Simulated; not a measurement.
Computed properties of In2O3

In2O3:
```
CELL_PARAMETERS angstrom
      2.75621     1.59130     4.84552
     -2.75621     1.59130     4.84552
      0.00000    -3.18259     4.84552
ATOMIC_POSITIONS crystal
  In 0.14255 0.14255 0.14255
  In 0.85745 0.85745 0.85745
  In 0.35745 0.35745 0.35745
  In 0.64255 0.64255 0.64255
  O  0.54585 0.25000 0.95415
  O  0.45415 0.75000 0.04585
  O  0.95415 0.54585 0.25000
  O  0.04585 0.45415 0.75000
  O  0.25000 0.95415 0.54585
  O  0.75000 0.04585 0.45415
```

Space group R-3c (No. 167), corundum; conventional cell a = b = 5.5124 Å, c = 14.5366 Å, α = β = 90.00°, γ = 120.00°.

Method: PBEsol (plane waves, PAW). Structure relaxed to zero pressure with the same functional. Other levels are named where they apply.

Cell and energy:

```json
{
  "volume_per_atom": "12.75 Å³",
  "density": "7.23 g/cm³",
  "Formation energy from the elements (no fitted shifts)": "-1.59 eV/atom"
}
```

Electronic structure:

```json
{
 "band_gap": "1.11 eV (indirect)",
 "valence_band_maximum": "off the standard path, at k = (0.021, 0.031, 0.323) in fractions of the reciprocal vectors",
 "conduction_band_minimum": "at Γ",
 "smallest_direct_gap_on_the_standard_path": "1.17 eV",
 "electron_effective_mass": "0.15 mₑ (isotropic)",
 "Electron effective mass with spin–orbit coupling": "0.15 mₑ (isotropic)",
 "HSE06 gap on the PBEsol cell": "2.73 eV",
 "Gap with spin–orbit coupling": "1.11 eV"
}
```

Mechanics:

```json
{
  "Bulk modulus (Birch–Murnaghan fit)": "161 GPa",
  "Pressure derivative B′": "4.0",
  "Elastic constants (relaxed ions, GPa)": "C11 = 282, C12 = 150, C13 = 113, C14 = 7.5, C33 = 209, C44 = 60.5",
  "mechanical_stability": "stable (all eigenvalues of C positive)",
  "hill_bulk_and_shear_moduli": "166 and 63.1 GPa",
  "Young's modulus": "168 GPa",
  "Poisson's ratio": "0.33",
  "debye_temperature_from_the_elastic_constants": "422 K"
}
```

Dielectric response:

```json
{
  "Electronic dielectric constant ε∞ (DFPT)": "5.24 (xx = yy), 4.98 (zz)",
  "Born charges (a third of the trace)": "In +3.36, O -2.24 e"
}
```

Measured values beside these (the calculation is for a static lattice, so differences also hold thermal and zero-point effects unless the basis says static lattice):

| quantity | measured | PBEsol | basis and source |
|---|---|---|---|
| gap (eV) | 3.02 | 1.11 (1.11 with spin–orbit coupling); HSE06 2.73 | optical gap; temperature not stated; as given in Jiangang He, Cesare Franchini, Journal of Physics Condensed Matter (2017), arXiv:1706.08159 |

The workflow started from a Materials Project entry (that database holds measured and hypothetical structures alike); the Crystallography Open Database files this formula in space group No. 167, but the cells were not matched. It is not the phase usual at ambient conditions (space group No. 206). The cell was relaxed with PBEsol under the symmetry of its start; its stability against distortions is not shown here. The references are the lowest solids computed at this level, not always the standard phases (solids in place of the gases). Spin–orbit coupling is left out wherever it is not named.

Potentials: the later of the program's two PAW sets.
